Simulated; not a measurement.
# AlSiH (triplet): PBE, r2SCAN, PBE0 over a scan of the distance Al2–H3, 6-31G, part 2 of 3

Gaussian basis; 6-31G, all electrons in the functionals. Earlier steps stand in the parts before.

### 16 r2SCAN, 1.794 Å

The input, in.yaml:

```yaml
crystal:
  periodic: [false, false, false]
  atoms:
    - {symbol: Si, position_ang: [0.000000, 0.000000, 2.153645]}
    - {symbol: Al, position_ang: [0.000000, 0.000000, -0.179822]}
    - {symbol: H, position_ang: [0.000000, 0.000000, -1.973822]}
basis:
  gaussian: {orbitals: 6-31G}
magnetization: {spin_polarized: true, initial_magnetization: 2}
hamiltonian: {xc: {name: r2SCAN}}
```

Command:

```bash
$ dft run in.yaml --threads 1 --pin off --events-out ev --progress --plain --max-ram 2393MiB
```

The log of the run, cut to the lines that bear on the results:

```text
Functional definition: r2SCAN
  name "r2SCAN"
  cite "Furness, Kaplan, Ning, Perdew & Sun, J. Phys. Chem. Lett. 11, 8208 (2020) doi:10.1021/acs.jpclett.0c02405"
  cite "Furness, Kaplan, Ning, Perdew & Sun, J. Phys. Chem. Lett. 11, 9248 (2020) doi:10.1021/acs.jpclett.0c03077"
  parent r2scan
[...]
310 factors; integrals over basis functions are off by at most 1.3e-4 eV
[...]
mean field -14484.79519260 eV, -532.3064051814 hartree, gradient 2.9e-5 eV, S^2 2.007262; 0 other end points of the search recorded, 0 dependent functions left out
reference -14484.79520733 eV, -532.3064057226 hartree; 15, 13 occupied and 13, 15 virtual orbitals, 310 factors
Total energy: -14484.79520733 eV, -532.3064057226 hartree
```

Run time: 1.9 s. Hardware: 1 thread of Arm Neoverse V1, shared host.

From the report: ⟨S²⟩ of the determinant 2.007 (pure triplet: 2.00).

From 1.599 Å: +13.6 kJ/mol.

### 17 r2SCAN, 1.949 Å

The input, in.yaml:

```yaml
crystal:
  periodic: [false, false, false]
  atoms:
    - {symbol: Si, position_ang: [0.000000, 0.000000, 2.205311]}
    - {symbol: Al, position_ang: [0.000000, 0.000000, -0.128156]}
    - {symbol: H, position_ang: [0.000000, 0.000000, -2.077156]}
basis:
  gaussian: {orbitals: 6-31G}
magnetization: {spin_polarized: true, initial_magnetization: 2}
hamiltonian: {xc: {name: r2SCAN}}
```

Same command.

The log of the run, cut to the lines that bear on the results:

```text
Functional definition: r2SCAN
  name "r2SCAN"
  cite "Furness, Kaplan, Ning, Perdew & Sun, J. Phys. Chem. Lett. 11, 8208 (2020) doi:10.1021/acs.jpclett.0c02405"
  cite "Furness, Kaplan, Ning, Perdew & Sun, J. Phys. Chem. Lett. 11, 9248 (2020) doi:10.1021/acs.jpclett.0c03077"
  parent r2scan
[...]
310 factors; integrals over basis functions are off by at most 1.2e-4 eV
[...]
mean field -14484.51590734 eV, -532.2961416371 hartree, gradient 4.7e-5 eV, S^2 2.008350; 0 other end points of the search recorded, 0 dependent functions left out
reference -14484.51592194 eV, -532.2961421738 hartree; 15, 13 occupied and 13, 15 virtual orbitals, 310 factors
Total energy: -14484.51592194 eV, -532.2961421738 hartree
```

Run time: 2 s. Hardware: 1 thread of Arm Neoverse V1, shared host.

From the report: ⟨S²⟩ of the determinant 2.008 (pure triplet: 2.00).

From 1.599 Å: +40.5 kJ/mol.

### 18 r2SCAN, 2.196 Å

The input, in.yaml:

```yaml
crystal:
  periodic: [false, false, false]
  atoms:
    - {symbol: Si, position_ang: [0.000000, 0.000000, 2.287645]}
    - {symbol: Al, position_ang: [0.000000, 0.000000, -0.045822]}
    - {symbol: H, position_ang: [0.000000, 0.000000, -2.241822]}
basis:
  gaussian: {orbitals: 6-31G}
magnetization: {spin_polarized: true, initial_magnetization: 2}
hamiltonian: {xc: {name: r2SCAN}}
output: {forces: true}
```

Same command.

The log of the run:

```text
Functional definition: r2SCAN
  name "r2SCAN"
  cite "Furness, Kaplan, Ning, Perdew & Sun, J. Phys. Chem. Lett. 11, 8208 (2020) doi:10.1021/acs.jpclett.0c02405"
  cite "Furness, Kaplan, Ning, Perdew & Sun, J. Phys. Chem. Lett. 11, 9248 (2020) doi:10.1021/acs.jpclett.0c03077"
  parent r2scan
  parameter k0 = 0.174
  parameter k1 = 0.065
  parameter a1 = 4.9479
  exchange = r2scan_x(k0 = k0, k1 = k1, a1 = a1)
  correlation = r2scan_c
310 factors; integrals over basis functions are off by at most 1.1e-4 eV
mean field evaluation 1: about -14483.2439 eV, gradient 7.7e0 eV
mean field evaluation 2: about -14480.7295 eV, gradient 1.6e1 eV
mean field evaluation 4: about -14483.9357 eV, gradient 1.3e0 eV
mean field evaluation 8: about -14483.9624 eV, gradient 5.9e-2 eV
mean field evaluation 16: about -14483.9628 eV, gradient 1.3e-4 eV
mean field -14483.96275817 eV, -532.2758137803 hartree, gradient 1.2e-5 eV, S^2 2.018577; 2 other end points of the search recorded, 0 dependent functions left out
the calculation of the forces begins
reference -14483.96277262 eV, -532.2758143110 hartree; 15, 13 occupied and 13, 15 virtual orbitals, 310 factors
Total energy: -14483.96277262 eV, -532.2758143110 hartree
Atom 0 at     0.000000     0.000000     2.287645 Å, force    -0.000000     0.000000     0.989218 eV/Å
Atom 1 at     0.000000     0.000000    -0.045822 Å, force     0.000000    -0.000000    -3.300567 eV/Å
Atom 2 at     0.000000     0.000000    -2.241822 Å, force     0.000000     0.000000     2.311350 eV/Å
Dipole moment:     0.000000    -0.000000    -0.075665 e Å
```

Wall time 2.8 s (1 thread of Arm Neoverse V1, shared host).

From the report: ⟨S²⟩ of the determinant 2.019 (pure triplet: 2.00).

From 1.599 Å: +93.9 kJ/mol.

### 19 r2SCAN, 2.546 Å

The input, in.yaml:

```yaml
crystal:
  periodic: [false, false, false]
  atoms:
    - {symbol: Si, position_ang: [0.000000, 0.000000, -2.404311]}
    - {symbol: Al, position_ang: [0.000000, 0.000000, -0.070844]}
    - {symbol: H, position_ang: [0.000000, 0.000000, 2.475156]}
basis:
  gaussian: {orbitals: 6-31G}
magnetization: {spin_polarized: true, initial_magnetization: 2}
hamiltonian: {xc: {name: r2SCAN}}
```

Same command.

The log of the run, cut to the lines that bear on the results:

```text
Functional definition: r2SCAN
  name "r2SCAN"
  cite "Furness, Kaplan, Ning, Perdew & Sun, J. Phys. Chem. Lett. 11, 8208 (2020) doi:10.1021/acs.jpclett.0c02405"
  cite "Furness, Kaplan, Ning, Perdew & Sun, J. Phys. Chem. Lett. 11, 9248 (2020) doi:10.1021/acs.jpclett.0c03077"
  parent r2scan
[...]
310 factors; integrals over basis functions are off by at most 1.1e-4 eV
[...]
mean field -14483.22646947 eV, -532.2487556695 hartree, gradient 4.8e-5 eV, S^2 2.272270; 2 other end points of the search recorded, 0 dependent functions left out
reference -14483.22648358 eV, -532.2487561881 hartree; 15, 13 occupied and 13, 15 virtual orbitals, 310 factors
Total energy: -14483.22648358 eV, -532.2487561881 hartree
```

Wall time 2.9 s (1 thread of Arm Neoverse V1, shared host).

From the report: ⟨S²⟩ of the determinant 2.272 (pure triplet: 2.00).

From 1.599 Å: +165.0 kJ/mol.

### 20 r2SCAN, 3.011 Å

The input, in.yaml:

```yaml
crystal:
  periodic: [false, false, false]
  atoms:
    - {symbol: Si, position_ang: [0.000000, 0.000000, -2.559311]}
    - {symbol: Al, position_ang: [0.000000, 0.000000, -0.225844]}
    - {symbol: H, position_ang: [0.000000, 0.000000, 2.785156]}
basis:
  gaussian: {orbitals: 6-31G}
magnetization: {spin_polarized: true, initial_magnetization: 2}
hamiltonian: {xc: {name: r2SCAN}}
output: {forces: true}
```

The command is unchanged.

The log of the run:

```text
Functional definition: r2SCAN
  name "r2SCAN"
  cite "Furness, Kaplan, Ning, Perdew & Sun, J. Phys. Chem. Lett. 11, 8208 (2020) doi:10.1021/acs.jpclett.0c02405"
  cite "Furness, Kaplan, Ning, Perdew & Sun, J. Phys. Chem. Lett. 11, 9248 (2020) doi:10.1021/acs.jpclett.0c03077"
  parent r2scan
  parameter k0 = 0.174
  parameter k1 = 0.065
  parameter a1 = 4.9479
  exchange = r2scan_x(k0 = k0, k1 = k1, a1 = a1)
  correlation = r2scan_c
310 factors; integrals over basis functions are off by at most 1.3e-4 eV
mean field evaluation 1: about -14480.8058 eV, gradient 9.7e0 eV
mean field evaluation 2: about -14474.0374 eV, gradient 1.5e1 eV
mean field evaluation 4: about -14482.1382 eV, gradient 3.7e0 eV
mean field evaluation 8: about -14482.1198 eV, gradient 3.0e0 eV
mean field evaluation 16: about -14482.7110 eV, gradient 3.5e-4 eV
mean field evaluation 32: about -14482.7110 eV, gradient 7.7e-5 eV
mean field evaluation 64: about -14481.7332 eV, gradient 9.9e-2 eV
mean field -14482.71096280 eV, -532.2298111489 hartree, gradient 1.5e-5 eV, S^2 2.706807; 6 other end points of the search recorded, 0 dependent functions left out
the calculation of the forces begins
reference -14482.71097692 eV, -532.2298116676 hartree; 15, 13 occupied and 13, 15 virtual orbitals, 310 factors
Total energy: -14482.71097692 eV, -532.2298116676 hartree
Atom 0 at     0.000000     0.000000    -2.559311 Å, force    -0.000000     0.000000    -1.322292 eV/Å
Atom 1 at     0.000000     0.000000    -0.225844 Å, force     0.000000    -0.000000     2.041342 eV/Å
Atom 2 at     0.000000     0.000000     2.785156 Å, force    -0.000000     0.000000    -0.719049 eV/Å
Dipole moment:     0.000000     0.000000     0.061917 e Å
```

Run time: 7.5 s. Hardware: 1 thread of Arm Neoverse V1, shared host.

From the report: ⟨S²⟩ of the determinant 2.707 (pure triplet: 2.00). The determinant is far from a pure spin state, so its energy mixes those of several spin states (harmless only where they are near-degenerate, as at dissociation).

From 1.599 Å: +214.7 kJ/mol.

### 21 r2SCAN, 3.600 Å

The input, in.yaml:

```yaml
crystal:
  periodic: [false, false, false]
  atoms:
    - {symbol: Si, position_ang: [0.000000, 0.000000, -2.755645]}
    - {symbol: Al, position_ang: [0.000000, 0.000000, -0.422178]}
    - {symbol: H, position_ang: [0.000000, 0.000000, 3.177822]}
basis:
  gaussian: {orbitals: 6-31G}
magnetization: {spin_polarized: true, initial_magnetization: 2}
hamiltonian: {xc: {name: r2SCAN}}
```

The command is unchanged.

The log of the run, cut to the lines that bear on the results:

```text
Functional definition: r2SCAN
  name "r2SCAN"
  cite "Furness, Kaplan, Ning, Perdew & Sun, J. Phys. Chem. Lett. 11, 8208 (2020) doi:10.1021/acs.jpclett.0c02405"
  cite "Furness, Kaplan, Ning, Perdew & Sun, J. Phys. Chem. Lett. 11, 9248 (2020) doi:10.1021/acs.jpclett.0c03077"
  parent r2scan
[...]
310 factors; integrals over basis functions are off by at most 2.6e-4 eV
[...]
mean field -14482.44271524 eV, -532.2199532328 hartree, gradient 4.7e-6 eV, S^2 2.905243; 7 other end points of the search recorded, 0 dependent functions left out
reference -14482.44272942 eV, -532.2199537539 hartree; 15, 13 occupied and 13, 15 virtual orbitals, 310 factors
Total energy: -14482.44272942 eV, -532.2199537539 hartree
```

It took 8.5 s on 1 thread of Arm Neoverse V1, shared host.

From the report: ⟨S²⟩ of the determinant 2.905 (pure triplet: 2.00). The determinant is far from a pure spin state, so its energy mixes those of several spin states (harmless only where they are near-degenerate, as at dissociation).

From 1.599 Å: +240.6 kJ/mol.

### 22 r2SCAN, 4.390 Å

The input, in.yaml:

```yaml
crystal:
  periodic: [false, false, false]
  atoms:
    - {symbol: Si, position_ang: [0.000000, 0.000000, -3.018978]}
    - {symbol: Al, position_ang: [0.000000, 0.000000, -0.685511]}
    - {symbol: H, position_ang: [0.000000, 0.000000, 3.704489]}
basis:
  gaussian: {orbitals: 6-31G}
magnetization: {spin_polarized: true, initial_magnetization: 2}
hamiltonian: {xc: {name: r2SCAN}}
```

Same command.

The log of the run, cut to the lines that bear on the results:

```text
Functional definition: r2SCAN
  name "r2SCAN"
  cite "Furness, Kaplan, Ning, Perdew & Sun, J. Phys. Chem. Lett. 11, 8208 (2020) doi:10.1021/acs.jpclett.0c02405"
  cite "Furness, Kaplan, Ning, Perdew & Sun, J. Phys. Chem. Lett. 11, 9248 (2020) doi:10.1021/acs.jpclett.0c03077"
  parent r2scan
[...]
311 factors; integrals over basis functions are off by at most 1.0e-4 eV
[...]
mean field -14482.33548518 eV, -532.2160126008 hartree, gradient 1.1e-5 eV, S^2 2.991483; 6 other end points of the search recorded, 0 dependent functions left out
reference -14482.33549966 eV, -532.2160131329 hartree; 15, 13 occupied and 13, 15 virtual orbitals, 311 factors
Total energy: -14482.33549966 eV, -532.2160131329 hartree
```

It took 7.5 s on 1 thread of Arm Neoverse V1, shared host.

From the report: ⟨S²⟩ of the determinant 2.991 (pure triplet: 2.00). The determinant is far from a pure spin state, so its energy mixes those of several spin states (harmless only where they are near-degenerate, as at dissociation).

From 1.599 Å: +250.9 kJ/mol.

### 23 r2SCAN, 5.438 Å

The input, in.yaml:

```yaml
crystal:
  periodic: [false, false, false]
  atoms:
    - {symbol: Si, position_ang: [0.000000, 0.000000, -3.368311]}
    - {symbol: Al, position_ang: [0.000000, 0.000000, -1.034844]}
    - {symbol: H, position_ang: [0.000000, 0.000000, 4.403156]}
basis:
  gaussian: {orbitals: 6-31G}
magnetization: {spin_polarized: true, initial_magnetization: 2}
hamiltonian: {xc: {name: r2SCAN}}
```

Launched as before.

The log of the run, cut to the lines that bear on the results:

```text
Functional definition: r2SCAN
  name "r2SCAN"
  cite "Furness, Kaplan, Ning, Perdew & Sun, J. Phys. Chem. Lett. 11, 8208 (2020) doi:10.1021/acs.jpclett.0c02405"
  cite "Furness, Kaplan, Ning, Perdew & Sun, J. Phys. Chem. Lett. 11, 9248 (2020) doi:10.1021/acs.jpclett.0c03077"
  parent r2scan
[...]
310 factors; integrals over basis functions are off by at most 2.5e-4 eV
[...]
mean field -14482.31136816 eV, -532.2151263165 hartree, gradient 1.3e-6 eV, S^2 3.002703; 5 other end points of the search recorded, 0 dependent functions left out
reference -14482.31138304 eV, -532.2151268634 hartree; 15, 13 occupied and 13, 15 virtual orbitals, 310 factors
Total energy: -14482.31138304 eV, -532.2151268634 hartree
```

Run time: 11 s. Hardware: 1 thread of Arm Neoverse V1, shared host.

From the report: ⟨S²⟩ of the determinant 3.003 (pure triplet: 2.00). The determinant is far from a pure spin state, so its energy mixes those of several spin states (harmless only where they are near-degenerate, as at dissociation).

From 1.599 Å: +253.2 kJ/mol.

### 24 PBE0, 1.301 Å

The input, in.yaml:

```yaml
crystal:
  periodic: [false, false, false]
  atoms:
    - {symbol: Si, position_ang: [0.000000, 0.000000, 1.989311]}
    - {symbol: Al, position_ang: [0.000000, 0.000000, -0.344156]}
    - {symbol: H, position_ang: [0.000000, 0.000000, -1.645156]}
basis:
  gaussian: {orbitals: 6-31G}
magnetization: {spin_polarized: true, initial_magnetization: 2}
hamiltonian: {xc: {name: PBE0}}
output: {forces: true, orbitals: {seedname: orbitals}}
```

Launched as before.

The log of the run:

```text
Functional definition: PBE0
  name "PBE0"
  cite "Adamo & Barone, J. Chem. Phys. 110, 6158 (1999) doi:10.1063/1.478522"
  cite "Perdew, Burke & Ernzerhof, Phys. Rev. Lett. 77, 3865 (1996) doi:10.1103/PhysRevLett.77.3865"
  parent pbe
  parameter a = 0.25
  parameter kappa = 0.804
  parameter beta = 0.06672455060314922
  exchange = (1 - a)*pbe_x(kappa = kappa, mu = beta*pi^2/3) + a*exact_x
  correlation = pbe_c(beta = beta)
310 factors; integrals over basis functions are off by at most 1.5e-4 eV
mean field evaluation 1: about -14478.6025 eV, gradient 6.6e0 eV
mean field evaluation 2: about -14478.3124 eV, gradient 8.0e0 eV
mean field evaluation 4: about -14479.0621 eV, gradient 1.8e-1 eV
mean field evaluation 8: about -14479.0879 eV, gradient 2.3e-2 eV
mean field evaluation 16: about -14479.0880 eV, gradient 3.9e-5 eV
mean field -14479.08796193 eV, -532.0966683228 hartree, gradient 3.9e-5 eV, S^2 2.003540; 0 other end points of the search recorded, 0 dependent functions left out
the calculation of the forces begins
reference -14479.08798987 eV, -532.0966693494 hartree; 15, 13 occupied and 13, 15 virtual orbitals, 310 factors
Total energy: -14479.08798987 eV, -532.0966693494 hartree
Atom 0 at     0.000000     0.000000     1.989311 Å, force    -0.000000    -0.000000     0.654622 eV/Å
Atom 1 at     0.000000     0.000000    -0.344156 Å, force     0.000000     0.000000     6.722477 eV/Å
Atom 2 at     0.000000     0.000000    -1.645156 Å, force    -0.000000    -0.000000    -7.377099 eV/Å
Dipole moment:    -0.000000    -0.000000    -0.538745 e Å
```

Wall time 1.1 s (1 thread of Arm Neoverse V1, shared host).

From the report: ⟨S²⟩ of the determinant 2.004 (pure triplet: 2.00).

### 25 PBE0, 1.416 Å

The input, in.yaml:

```yaml
crystal:
  periodic: [false, false, false]
  atoms:
    - {symbol: Si, position_ang: [0.000000, 0.000000, 2.027645]}
    - {symbol: Al, position_ang: [0.000000, 0.000000, -0.305822]}
    - {symbol: H, position_ang: [0.000000, 0.000000, -1.721822]}
basis:
  gaussian: {orbitals: 6-31G}
magnetization: {spin_polarized: true, initial_magnetization: 2}
hamiltonian: {xc: {name: PBE0}}
output: {orbitals: {seedname: orbitals}}
```

The command is unchanged.

The log of the run, cut to the lines that bear on the results:

```text
Functional definition: PBE0
  name "PBE0"
  cite "Adamo & Barone, J. Chem. Phys. 110, 6158 (1999) doi:10.1063/1.478522"
  cite "Perdew, Burke & Ernzerhof, Phys. Rev. Lett. 77, 3865 (1996) doi:10.1103/PhysRevLett.77.3865"
  parent pbe
[...]
310 factors; integrals over basis functions are off by at most 1.2e-4 eV
[...]
mean field -14479.70777738 eV, -532.1194461202 hartree, gradient 4.6e-5 eV, S^2 2.003444; 0 other end points of the search recorded, 0 dependent functions left out
reference -14479.70780550 eV, -532.1194471537 hartree; 15, 13 occupied and 13, 15 virtual orbitals, 310 factors
Total energy: -14479.70780550 eV, -532.1194471537 hartree
```

Run time: 0.96 s. Hardware: 1 thread of Arm Neoverse V1, shared host.

From the report: ⟨S²⟩ of the determinant 2.003 (pure triplet: 2.00).

### 26 PBE0, 1.599 Å

The input, in.yaml:

```yaml
crystal:
  periodic: [false, false, false]
  atoms:
    - {symbol: Si, position_ang: [0.000000, 0.000000, 2.088600]}
    - {symbol: Al, position_ang: [0.000000, 0.000000, -0.244867]}
    - {symbol: H, position_ang: [0.000000, 0.000000, -1.843733]}
basis:
  gaussian: {orbitals: 6-31G}
magnetization: {spin_polarized: true, initial_magnetization: 2}
hamiltonian: {xc: {name: PBE0}}
output: {forces: true, orbitals: {seedname: orbitals}}
```

The command is unchanged.

The log of the run:

```text
Functional definition: PBE0
  name "PBE0"
  cite "Adamo & Barone, J. Chem. Phys. 110, 6158 (1999) doi:10.1063/1.478522"
  cite "Perdew, Burke & Ernzerhof, Phys. Rev. Lett. 77, 3865 (1996) doi:10.1103/PhysRevLett.77.3865"
  parent pbe
  parameter a = 0.25
  parameter kappa = 0.804
  parameter beta = 0.06672455060314922
  exchange = (1 - a)*pbe_x(kappa = kappa, mu = beta*pi^2/3) + a*exact_x
  correlation = pbe_c(beta = beta)
310 factors; integrals over basis functions are off by at most 1.4e-4 eV
mean field evaluation 1: about -14479.5725 eV, gradient 6.3e0 eV
mean field evaluation 2: about -14479.1478 eV, gradient 8.5e0 eV
mean field evaluation 4: about -14480.0061 eV, gradient 2.1e-1 eV
mean field evaluation 8: about -14480.0303 eV, gradient 2.5e-2 eV
mean field evaluation 16: about -14480.0303 eV, gradient 7.1e-5 eV
mean field -14480.03030370 eV, -532.1312987441 hartree, gradient 7.1e-5 eV, S^2 2.003385; 0 other end points of the search recorded, 0 dependent functions left out
the calculation of the forces begins
reference -14480.03033142 eV, -532.1312997625 hartree; 15, 13 occupied and 13, 15 virtual orbitals, 310 factors
Total energy: -14480.03033142 eV, -532.1312997625 hartree
Atom 0 at     0.000000     0.000000     2.088600 Å, force     0.000000    -0.000000     0.754363 eV/Å
Atom 1 at     0.000000     0.000000    -0.244867 Å, force    -0.000000     0.000000    -0.502591 eV/Å
Atom 2 at     0.000000     0.000000    -1.843733 Å, force     0.000000    -0.000000    -0.251772 eV/Å
Dipole moment:    -0.000000    -0.000000    -0.418681 e Å
```

It took 1.1 s on 1 thread of Arm Neoverse V1, shared host.

From the report: ⟨S²⟩ of the determinant 2.003 (pure triplet: 2.00).

### 27 PBE0, 1.794 Å

The input, in.yaml:

```yaml
crystal:
  periodic: [false, false, false]
  atoms:
    - {symbol: Si, position_ang: [0.000000, 0.000000, 2.153645]}
    - {symbol: Al, position_ang: [0.000000, 0.000000, -0.179822]}
    - {symbol: H, position_ang: [0.000000, 0.000000, -1.973822]}
basis:
  gaussian: {orbitals: 6-31G}
magnetization: {spin_polarized: true, initial_magnetization: 2}
hamiltonian: {xc: {name: PBE0}}
output: {orbitals: {seedname: orbitals}}
```

Launched as before.

The log of the run, cut to the lines that bear on the results:

```text
Functional definition: PBE0
  name "PBE0"
  cite "Adamo & Barone, J. Chem. Phys. 110, 6158 (1999) doi:10.1063/1.478522"
  cite "Perdew, Burke & Ernzerhof, Phys. Rev. Lett. 77, 3865 (1996) doi:10.1103/PhysRevLett.77.3865"
  parent pbe
[...]
310 factors; integrals over basis functions are off by at most 1.3e-4 eV
[...]
mean field -14479.88691126 eV, -532.1260291689 hartree, gradient 1.4e-5 eV, S^2 2.003693; 0 other end points of the search recorded, 0 dependent functions left out
reference -14479.88693845 eV, -532.1260301682 hartree; 15, 13 occupied and 13, 15 virtual orbitals, 310 factors
Total energy: -14479.88693845 eV, -532.1260301682 hartree
```

It took 1.1 s on 1 thread of Arm Neoverse V1, shared host.

From the report: ⟨S²⟩ of the determinant 2.004 (pure triplet: 2.00).

From 1.599 Å: +13.8 kJ/mol.

### 28 PBE0, 1.949 Å

The input, in.yaml:

```yaml
crystal:
  periodic: [false, false, false]
  atoms:
    - {symbol: Si, position_ang: [0.000000, 0.000000, 2.205311]}
    - {symbol: Al, position_ang: [0.000000, 0.000000, -0.128156]}
    - {symbol: H, position_ang: [0.000000, 0.000000, -2.077156]}
basis:
  gaussian: {orbitals: 6-31G}
magnetization: {spin_polarized: true, initial_magnetization: 2}
hamiltonian: {xc: {name: PBE0}}
output: {orbitals: {seedname: orbitals}}
```

Launched as before.

The log of the run, cut to the lines that bear on the results:

```text
Functional definition: PBE0
  name "PBE0"
  cite "Adamo & Barone, J. Chem. Phys. 110, 6158 (1999) doi:10.1063/1.478522"
  cite "Perdew, Burke & Ernzerhof, Phys. Rev. Lett. 77, 3865 (1996) doi:10.1103/PhysRevLett.77.3865"
  parent pbe
[...]
310 factors; integrals over basis functions are off by at most 1.2e-4 eV
[...]
mean field -14479.60123738 eV, -532.1155308475 hartree, gradient 2.1e-5 eV, S^2 2.004757; 0 other end points of the search recorded, 0 dependent functions left out
reference -14479.60126439 eV, -532.1155318400 hartree; 15, 13 occupied and 13, 15 virtual orbitals, 310 factors
Total energy: -14479.60126439 eV, -532.1155318400 hartree
```

Wall time 1.2 s (1 thread of Arm Neoverse V1, shared host).

From the report: ⟨S²⟩ of the determinant 2.005 (pure triplet: 2.00).

From 1.599 Å: +41.4 kJ/mol.

(Continued in part 3 of 3.)
